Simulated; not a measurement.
# C5H7Cl: a few steps of dynamics

What does C5H7Cl do in its first 20 fs with a Nosé-Hoover thermostat, with the temperature set to 300 K?

Computed with an electronic-structure code, Gaussian basis. Level: PBE/6-31G* with D3(BJ) dispersion.

## Step 1: The geometry

The structure was relaxed beforehand with PBE0-D4 in a triple-zeta def2 set.

SMILES `C=C(C)C(=C)Cl`, 13 atoms, charge 0, spin multiplicity 1.

Atoms are counted from 1 here; the program's logs count them from 0.

Bond lengths: C1–C2 1.333 Å, C1–H7 1.083 Å, C1–H8 1.081 Å, C2–C3 1.500 Å, C2–C4 1.466 Å, C3–H9 1.093 Å, C3–H10 1.093 Å, C3–H11 1.089 Å, C4–C5 1.331 Å, C4–Cl6 1.738 Å, C5–H12 1.082 Å, C5–H13 1.081 Å. Angles: C2–C1–H7 120.4°, C2–C1–H8 122.0°, H7–C1–H8 117.7°, C1–C2–C3 121.1°, C1–C2–C4 122.5°, C3–C2–C4 116.4°, C2–C3–H9 111.3°, C2–C3–H10 111.3°, C2–C3–H11 110.2°, H9–C3–H10 107.4°, H9–C3–H11 108.2°, H10–C3–H11 108.2°, C2–C4–C5 124.9°, C2–C4–Cl6 117.2°, C5–C4–Cl6 117.9°, C4–C5–H12 120.5°, C4–C5–H13 121.5°, H12–C5–H13 118.1°.

As a file:

```
C    -1.1055   -1.4513   -0.3522
C    -0.2384   -0.4733   -0.0885
C     1.2049   -0.7711    0.1892
C    -0.6309    0.9389   -0.0526
C     0.1927    1.9522    0.2048
Cl   -2.2995    1.3074   -0.3717
H    -0.7782   -2.4838   -0.3703
H    -2.1490   -1.2519   -0.5546
H     1.4985   -0.4235    1.1835
H     1.8591   -0.2791   -0.5357
H     1.3851   -1.8443    0.1369
H     1.2391    1.7702    0.4089
H    -0.1576    2.9747    0.2170
```

## Step 2: The run

Contents of in.yaml:

```yaml
crystal:
  periodic: [false, false, false]
  atoms:
    - {symbol: C, position_ang: [-1.105510, -1.451260, -0.352213]}
    - {symbol: C, position_ang: [-0.238357, -0.473284, -0.088503]}
    - {symbol: C, position_ang: [1.204851, -0.771073, 0.189217]}
    - {symbol: C, position_ang: [-0.630906, 0.938874, -0.052632]}
    - {symbol: C, position_ang: [0.192732, 1.952166, 0.204838]}
    - {symbol: Cl, position_ang: [-2.299456, 1.307436, -0.371714]}
    - {symbol: H, position_ang: [-0.778190, -2.483765, -0.370283]}
    - {symbol: H, position_ang: [-2.148977, -1.251948, -0.554552]}
    - {symbol: H, position_ang: [1.498457, -0.423462, 1.183466]}
    - {symbol: H, position_ang: [1.859132, -0.279113, -0.535664]}
    - {symbol: H, position_ang: [1.385128, -1.844275, 0.136919]}
    - {symbol: H, position_ang: [1.239145, 1.770229, 0.408872]}
    - {symbol: H, position_ang: [-0.157647, 2.974674, 0.217049]}
basis:
  gaussian: {orbitals: "6-31G*"}
hamiltonian: {xc: {name: PBE}, dispersion: d3bj}
md: {timestep: 1 fs, n_steps: 20, ensemble: nvt_nose_hoover, temperature: 300, initial_velocities: maxwell_boltzmann, seed: 804}
```

The run is started by

```sh
$ dft run in.yaml --threads 4 --pin off --events-out ev --progress --plain --max-ram 10444MiB
```

The log of the run:

```text
Functional definition: PBE
  name "PBE"
  cite "Perdew, Burke & Ernzerhof, Phys. Rev. Lett. 77, 3865 (1996) doi:10.1103/PhysRevLett.77.3865"
  parent pbe
  parameter kappa = 0.804
  parameter beta = 0.06672455060314922
  exchange = pbe_x(kappa = kappa, mu = beta*pi^2/3)
  correlation = pbe_c(beta = beta)
1358 factors; their error is unknown
mean field evaluation 1: about -17797.3671 eV, gradient 6.5e1 eV
mean field evaluation 2: about -17786.3859 eV, gradient 8.9e1 eV
mean field evaluation 4: about -17807.6309 eV, gradient 1.2e1 eV
mean field evaluation 8: about -17808.0263 eV, gradient 5.8e-2 eV
mean field evaluation 16: about -17807.9354 eV, gradient 3.2e-4 eV
mean field -17807.93539990 eV, -654.4295552940 hartree, gradient 9.9e-6 eV, S^2 0.000000; 0 other end points of the search recorded, 0 dependent functions left out
the calculation of the forces begins
reference -17807.93542545 eV, -654.4295562330 hartree; 27, 27 occupied and 81, 81 virtual orbitals, 1358 factors
md step     0: t =     0.00 fs  T =   300.0 K  F+E_penalty+E_count = -17808.26896848 eV  E_kin = 0.426558 eV  conserved = -17807.84241049 eV  (30 SCF iters)
these checks for a lower state are left out or cut short: starts, cluster_reference, orbital_swaps, neighbouring_geometries, increment
1358 factors; their error is unknown
mean field -17807.92395578 eV, -654.4291347304 hartree, gradient 1.4e-5 eV, S^2 0.000000; 0 other end points of the search recorded, 0 dependent functions left out
the calculation of the forces begins
reference -17807.92398139 eV, -654.4291356716 hartree; 27, 27 occupied and 81, 81 virtual orbitals, 1358 factors
md step     1: t =     1.00 fs  T =   292.4 K  F+E_penalty+E_count = -17808.25756644 eV  E_kin = 0.415760 eV  conserved = -17807.84180641 eV  (33 SCF iters, 3 dispersion substeps)
these checks for a lower state are left out or cut short: starts, cluster_reference, orbital_swaps, neighbouring_geometries, increment
1358 factors; their error is unknown
mean field evaluation 32: about -17807.8620 eV, gradient 1.5e-5 eV
mean field -17807.86199547 eV, -654.4268577312 hartree, gradient 1.5e-5 eV, S^2 0.000000; 0 other end points of the search recorded, 0 dependent functions left out
the calculation of the forces begins
reference -17807.86202117 eV, -654.4268586757 hartree; 27, 27 occupied and 81, 81 virtual orbitals, 1358 factors
md step     2: t =     2.00 fs  T =   250.9 K  F+E_penalty+E_count = -17808.19556507 eV  E_kin = 0.356744 eV  conserved = -17807.83882450 eV  (33 SCF iters, 3 dispersion substeps)
these checks for a lower state are left out or cut short: starts, cluster_reference, orbital_swaps, neighbouring_geometries, increment
1358 factors; their error is unknown
mean field -17807.79348369 eV, -654.4243399697 hartree, gradient 1.6e-5 eV, S^2 0.000000; 0 other end points of the search recorded, 0 dependent functions left out
the calculation of the forces begins
reference -17807.79350948 eV, -654.4243409174 hartree; 27, 27 occupied and 81, 81 virtual orbitals, 1358 factors
md step     3: t =     3.00 fs  T =   204.2 K  F+E_penalty+E_count = -17808.12701329 eV  E_kin = 0.290348 eV  conserved = -17807.83668223 eV  (33 SCF iters, 3 dispersion substeps)
these checks for a lower state are left out or cut short: starts, cluster_reference, orbital_swaps, neighbouring_geometries, increment
1358 factors; their error is unknown
mean field -17807.75190298 eV, -654.4228119068 hartree, gradient 1.7e-5 eV, S^2 0.000000; 0 other end points of the search recorded, 0 dependent functions left out
the calculation of the forces begins
reference -17807.75192882 eV, -654.4228128562 hartree; 27, 27 occupied and 81, 81 virtual orbitals, 1358 factors
md step     4: t =     4.00 fs  T =   175.0 K  F+E_penalty+E_count = -17808.08545441 eV  E_kin = 0.248860 eV  conserved = -17807.83663817 eV  (33 SCF iters, 3 dispersion substeps)
these checks for a lower state are left out or cut short: starts, cluster_reference, orbital_swaps, neighbouring_geometries, increment
1358 factors; their error is unknown
mean field -17807.73848017 eV, -654.4223186275 hartree, gradient 1.8e-5 eV, S^2 0.000000; 0 other end points of the search recorded, 0 dependent functions left out
the calculation of the forces begins
reference -17807.73850599 eV, -654.4223195766 hartree; 27, 27 occupied and 81, 81 virtual orbitals, 1358 factors
md step     5: t =     5.00 fs  T =   164.6 K  F+E_penalty+E_count = -17808.07215616 eV  E_kin = 0.234030 eV  conserved = -17807.83821529 eV  (33 SCF iters, 3 dispersion substeps)
these checks for a lower state are left out or cut short: starts, cluster_reference, orbital_swaps, neighbouring_geometries, increment
1358 factors; their error is unknown
mean field -17807.72974551 eV, -654.4219976347 hartree, gradient 1.9e-5 eV, S^2 0.000000; 0 other end points of the search recorded, 0 dependent functions left out
the calculation of the forces begins
reference -17807.72977127 eV, -654.4219985815 hartree; 27, 27 occupied and 81, 81 virtual orbitals, 1358 factors
md step     6: t =     6.00 fs  T =   157.7 K  F+E_penalty+E_count = -17808.06364723 eV  E_kin = 0.224171 eV  conserved = -17807.83962817 eV  (33 SCF iters, 3 dispersion substeps)
these checks for a lower state are left out or cut short: starts, cluster_reference, orbital_swaps, neighbouring_geometries, increment
1358 factors; their error is unknown
mean field evaluation 64: about -17807.7063 eV, gradient 4.1e-1 eV
mean field -17807.70669630 eV, -654.4211505920 hartree, gradient 1.9e-5 eV, S^2 0.000000; 0 other end points of the search recorded, 0 dependent functions left out
the calculation of the forces begins
reference -17807.70672198 eV, -654.4211515356 hartree; 27, 27 occupied and 81, 81 virtual orbitals, 1358 factors
md step     7: t =     7.00 fs  T =   142.4 K  F+E_penalty+E_count = -17808.04085108 eV  E_kin = 0.202525 eV  conserved = -17807.83855739 eV  (33 SCF iters, 3 dispersion substeps)
these checks for a lower state are left out or cut short: starts, cluster_reference, orbital_swaps, neighbouring_geometries, increment
1358 factors; their error is unknown
mean field -17807.68731264 eV, -654.4204382557 hartree, gradient 1.9e-5 eV, S^2 0.000000; 0 other end points of the search recorded, 0 dependent functions left out
the calculation of the forces begins
reference -17807.68733824 eV, -654.4204391963 hartree; 27, 27 occupied and 81, 81 virtual orbitals, 1358 factors
md step     8: t =     8.00 fs  T =   130.9 K  F+E_penalty+E_count = -17808.02161591 eV  E_kin = 0.186183 eV  conserved = -17807.83575626 eV  (33 SCF iters, 3 dispersion substeps)
these checks for a lower state are left out or cut short: starts, cluster_reference, orbital_swaps, neighbouring_geometries, increment
1358 factors; their error is unknown
mean field -17807.71116567 eV, -654.4213148381 hartree, gradient 1.9e-5 eV, S^2 0.000000; 0 other end points of the search recorded, 0 dependent functions left out
the calculation of the forces begins
reference -17807.71119122 eV, -654.4213157770 hartree; 27, 27 occupied and 81, 81 virtual orbitals, 1358 factors
md step     9: t =     9.00 fs  T =   147.6 K  F+E_penalty+E_count = -17808.04538637 eV  E_kin = 0.209799 eV  conserved = -17807.83602795 eV  (33 SCF iters, 3 dispersion substeps)
these checks for a lower state are left out or cut short: starts, cluster_reference, orbital_swaps, neighbouring_geometries, increment
1358 factors; their error is unknown
mean field -17807.77281182 eV, -654.4235802924 hartree, gradient 1.7e-5 eV, S^2 0.000000; 0 other end points of the search recorded, 0 dependent functions left out
the calculation of the forces begins
reference -17807.77283738 eV, -654.4235812319 hartree; 27, 27 occupied and 81, 81 virtual orbitals, 1358 factors
md step    10: t =    10.00 fs  T =   187.9 K  F+E_penalty+E_count = -17808.10666538 eV  E_kin = 0.267174 eV  conserved = -17807.84009583 eV  (33 SCF iters, 3 dispersion substeps)
these checks for a lower state are left out or cut short: starts, cluster_reference, orbital_swaps, neighbouring_geometries, increment
1358 factors; their error is unknown
mean field evaluation 96: about -17807.8136 eV, gradient 1.6e-5 eV
mean field -17807.81355880 eV, -654.4250777164 hartree, gradient 1.6e-5 eV, S^2 0.000000; 0 other end points of the search recorded, 0 dependent functions left out
the calculation of the forces begins
reference -17807.81358444 eV, -654.4250786585 hartree; 27, 27 occupied and 81, 81 virtual orbitals, 1358 factors
md step    11: t =    11.00 fs  T =   214.7 K  F+E_penalty+E_count = -17808.14680253 eV  E_kin = 0.305221 eV  conserved = -17807.84240580 eV  (33 SCF iters, 3 dispersion substeps)
these checks for a lower state are left out or cut short: starts, cluster_reference, orbital_swaps, neighbouring_geometries, increment
1358 factors; their error is unknown
mean field -17807.79756689 eV, -654.4244900246 hartree, gradient 1.5e-5 eV, S^2 0.000000; 0 other end points of the search recorded, 0 dependent functions left out
the calculation of the forces begins
reference -17807.79759263 eV, -654.4244909702 hartree; 27, 27 occupied and 81, 81 virtual orbitals, 1358 factors
md step    12: t =    12.00 fs  T =   204.3 K  F+E_penalty+E_count = -17808.13006290 eV  E_kin = 0.290523 eV  conserved = -17807.84060951 eV  (33 SCF iters, 3 dispersion substeps)
these checks for a lower state are left out or cut short: starts, cluster_reference, orbital_swaps, neighbouring_geometries, increment
1358 factors; their error is unknown
mean field -17807.74828587 eV, -654.4226789806 hartree, gradient 1.4e-5 eV, S^2 0.000000; 0 other end points of the search recorded, 0 dependent functions left out
the calculation of the forces begins
reference -17807.74831169 eV, -654.4226799291 hartree; 27, 27 occupied and 81, 81 virtual orbitals, 1358 factors
md step    13: t =    13.00 fs  T =   171.4 K  F+E_penalty+E_count = -17808.08001092 eV  E_kin = 0.243637 eV  conserved = -17807.83768148 eV  (33 SCF iters, 3 dispersion substeps)
these checks for a lower state are left out or cut short: starts, cluster_reference, orbital_swaps, neighbouring_geometries, increment
1358 factors; their error is unknown
mean field -17807.70874463 eV, -654.4212258667 hartree, gradient 1.4e-5 eV, S^2 0.000000; 0 other end points of the search recorded, 0 dependent functions left out
the calculation of the forces begins
reference -17807.70877049 eV, -654.4212268169 hartree; 27, 27 occupied and 81, 81 virtual orbitals, 1358 factors
md step    14: t =    14.00 fs  T =   144.1 K  F+E_penalty+E_count = -17808.03976847 eV  E_kin = 0.204840 eV  conserved = -17807.83645488 eV  (33 SCF iters, 3 dispersion substeps)
these checks for a lower state are left out or cut short: starts, cluster_reference, orbital_swaps, neighbouring_geometries, increment
1358 factors; their error is unknown
mean field -17807.69792737 eV, -654.4208283396 hartree, gradient 1.4e-5 eV, S^2 0.000000; 0 other end points of the search recorded, 0 dependent functions left out
the calculation of the forces begins
reference -17807.69795323 eV, -654.4208292899 hartree; 27, 27 occupied and 81, 81 virtual orbitals, 1358 factors
md step    15: t =    15.00 fs  T =   135.6 K  F+E_penalty+E_count = -17808.02838880 eV  E_kin = 0.192779 eV  conserved = -17807.83735153 eV  (33 SCF iters, 3 dispersion substeps)
these checks for a lower state are left out or cut short: starts, cluster_reference, orbital_swaps, neighbouring_geometries, increment
1358 factors; their error is unknown
mean field evaluation 128: about -17807.7021 eV, gradient 3.0e-4 eV
mean field -17807.70213237 eV, -654.4209828707 hartree, gradient 1.4e-5 eV, S^2 0.000000; 0 other end points of the search recorded, 0 dependent functions left out
the calculation of the forces begins
reference -17807.70215820 eV, -654.4209838198 hartree; 27, 27 occupied and 81, 81 virtual orbitals, 1358 factors
md step    16: t =    16.00 fs  T =   137.1 K  F+E_penalty+E_count = -17808.03220926 eV  E_kin = 0.194930 eV  conserved = -17807.83925159 eV  (33 SCF iters, 3 dispersion substeps)
these checks for a lower state are left out or cut short: starts, cluster_reference, orbital_swaps, neighbouring_geometries, increment
1358 factors; their error is unknown
mean field -17807.69332801 eV, -654.4206593163 hartree, gradient 1.4e-5 eV, S^2 0.000000; 0 other end points of the search recorded, 0 dependent functions left out
the calculation of the forces begins
reference -17807.69335378 eV, -654.4206602634 hartree; 27, 27 occupied and 81, 81 virtual orbitals, 1358 factors
md step    17: t =    17.00 fs  T =   130.4 K  F+E_penalty+E_count = -17808.02317844 eV  E_kin = 0.185441 eV  conserved = -17807.83995770 eV  (33 SCF iters, 3 dispersion substeps)
these checks for a lower state are left out or cut short: starts, cluster_reference, orbital_swaps, neighbouring_geometries, increment
1358 factors; their error is unknown
mean field -17807.66343521 eV, -654.4195607763 hartree, gradient 1.5e-5 eV, S^2 0.000000; 0 other end points of the search recorded, 0 dependent functions left out
the calculation of the forces begins
reference -17807.66346094 eV, -654.4195617217 hartree; 27, 27 occupied and 81, 81 virtual orbitals, 1358 factors
1358 factors; their error is unknown
mean field evaluation 160: about -17807.7601 eV, gradient 5.2e-2 eV
mean field -17807.66343521 eV, -654.4195607763 hartree, gradient 1.5e-5 eV, S^2 0.000000; 1 other end points of the search recorded, 0 dependent functions left out
the calculation of the forces begins
reference -17807.66346094 eV, -654.4195617217 hartree; 27, 27 occupied and 81, 81 virtual orbitals, 1358 factors
md step    18: t =    18.00 fs  T =   110.9 K  F+E_penalty+E_count = -17807.99312369 eV  E_kin = 0.157745 eV  conserved = -17807.83784237 eV  (52 SCF iters, 3 dispersion substeps)
these checks for a lower state are left out or cut short: starts, cluster_reference, orbital_swaps, neighbouring_geometries, increment
1358 factors; their error is unknown
mean field -17807.64517543 eV, -654.4188897417 hartree, gradient 1.5e-5 eV, S^2 0.000000; 0 other end points of the search recorded, 0 dependent functions left out
the calculation of the forces begins
reference -17807.64520113 eV, -654.4188906862 hartree; 27, 27 occupied and 81, 81 virtual orbitals, 1358 factors
md step    19: t =    19.00 fs  T =    99.9 K  F+E_penalty+E_count = -17807.97463620 eV  E_kin = 0.142073 eV  conserved = -17807.83525930 eV  (33 SCF iters, 3 dispersion substeps)
these checks for a lower state are left out or cut short: starts, cluster_reference, orbital_swaps, neighbouring_geometries, increment
1358 factors; their error is unknown
mean field -17807.67502925 eV, -654.4199868493 hartree, gradient 1.6e-5 eV, S^2 0.000000; 0 other end points of the search recorded, 0 dependent functions left out
the calculation of the forces begins
reference -17807.67505496 eV, -654.4199877941 hartree; 27, 27 occupied and 81, 81 virtual orbitals, 1358 factors
1358 factors; their error is unknown
mean field evaluation 192: about -17807.6750 eV, gradient 1.6e-5 eV
mean field -17807.67502925 eV, -654.4199868493 hartree, gradient 1.6e-5 eV, S^2 0.000000; 1 other end points of the search recorded, 0 dependent functions left out
the calculation of the forces begins
reference -17807.67505496 eV, -654.4199877941 hartree; 27, 27 occupied and 81, 81 virtual orbitals, 1358 factors
md step    20: t =    20.00 fs  T =   119.9 K  F+E_penalty+E_count = -17808.00410056 eV  E_kin = 0.170458 eV  conserved = -17807.83660170 eV  (51 SCF iters, 3 dispersion substeps)
Total energy: -17808.00412627 eV, -654.4320809418 hartree
Atom 0 at    -1.139487    -1.445582    -0.348955 Å, force     1.202858     0.704779    -0.098296 eV/Å
Atom 1 at    -0.209580    -0.469577    -0.210070 Å, force    -0.871562     1.750325     0.887146 eV/Å
Atom 2 at     1.179238    -0.806580     0.227161 Å, force    -0.387046    -1.345997     1.089328 eV/Å
Atom 3 at    -0.604106     1.013753    -0.084440 Å, force     0.880984    -1.638430    -0.392206 eV/Å
Atom 4 at     0.241156     2.028310     0.223671 Å, force    -1.000036    -0.542017    -0.280238 eV/Å
Atom 5 at    -2.313359     1.268238    -0.356195 Å, force    -0.238978     0.634936     0.130382 eV/Å
Atom 6 at    -0.766459    -2.445359    -0.284460 Å, force     0.012157    -1.005176    -0.012024 eV/Å
Atom 7 at    -2.181358    -1.284269    -0.513937 Å, force    -0.787229     0.167740    -0.197568 eV/Å
Atom 8 at     1.393960    -0.452128     1.253418 Å, force    -0.202408     0.168380    -0.033450 eV/Å
Atom 9 at     1.987037    -0.462037    -0.371081 Å, force     0.901613     0.626779    -1.084679 eV/Å
Atom 10 at     1.258754    -1.913743     0.290182 Å, force     0.150580     0.245302    -0.127559 eV/Å
Atom 11 at     1.309010     1.890902     0.271110 Å, force     0.467737    -0.264677     0.175182 eV/Å
Atom 12 at    -0.144128     3.019234     0.406987 Å, force    -0.128669     0.498056    -0.056016 eV/Å
Dipole moment:     0.335855    -0.116053     0.092534 e Å
```

Wall time 24 s (4 threads of Arm Neoverse V2, shared host).

## Step 3: The trajectory

Step by step, with energies from the first frame:

```csv
time (fs),T (K),potential (meV),conserved (meV),C2–C4 (Å)
0.0,300,0.0,0.00,1.466
1.0,292,11.4,0.60,1.448
2.0,251,73.4,3.59,1.430
3.0,204,142.0,5.73,1.415
4.0,175,183.5,5.77,1.402
5.0,165,196.8,4.20,1.393
6.0,158,205.3,2.78,1.390
7.0,142,228.1,3.85,1.392
8.0,131,247.4,6.65,1.399
9.0,148,223.6,6.38,1.411
10.0,188,162.3,2.31,1.426
11.0,215,122.2,0.00,1.444
12.0,204,138.9,1.80,1.463
13.0,171,189.0,4.73,1.483
14.0,144,229.2,5.96,1.500
15.0,136,240.6,5.06,1.515
16.0,137,236.8,3.16,1.528
17.0,130,245.8,2.45,1.536
18.0,111,275.8,4.57,1.541
19.0,100,294.3,7.15,1.542
20.0,120,264.9,5.81,1.540
```

Positions (Å) and forces (eV/Å) at 20.0 fs:

```xyz
13

C    -1.139   -1.446   -0.349    1.203    0.705   -0.098
C    -0.210   -0.470   -0.210   -0.872    1.750    0.887
C     1.179   -0.807    0.227   -0.387   -1.346    1.089
C    -0.604    1.014   -0.084    0.881   -1.638   -0.392
C     0.241    2.028    0.224   -1.000   -0.542   -0.280
Cl   -2.313    1.268   -0.356   -0.239    0.635    0.130
H    -0.766   -2.445   -0.284    0.012   -1.005   -0.012
H    -2.181   -1.284   -0.514   -0.787    0.168   -0.198
H     1.394   -0.452    1.253   -0.202    0.168   -0.033
H     1.987   -0.462   -0.371    0.902    0.627   -1.085
H     1.259   -1.914    0.290    0.151    0.245   -0.128
H     1.309    1.891    0.271    0.468   -0.265    0.175
H    -0.144    3.019    0.407   -0.129    0.498   -0.056
```

## Step 4: What came out

| quantity | value |
| --- | --- |
| length | 20 steps of 1.0 fs |
| temperature, first and last frame | 300, 120 K |
| temperature, second half | mean 151 K, from 100 to 215 K |
| swing of the potential | 294 meV |
| largest change of the conserved energy | 7.15 meV |
| range of C2–C4 | 1.390 to 1.542 Å |

From 300 K at the start the temperature swings between 100 and 300 K: with 13 atoms it has no steady value yet; energy flows between kinetic and potential parts, and any thermostat adds or takes heat. The conserved energy moves by 7.15 meV, 2.4 % of the potential's swing, so the step is short enough for this stretch. C2–C4 swings most, by 0.15 Å; no bond breaks. A run of 20 fs gives no averages.
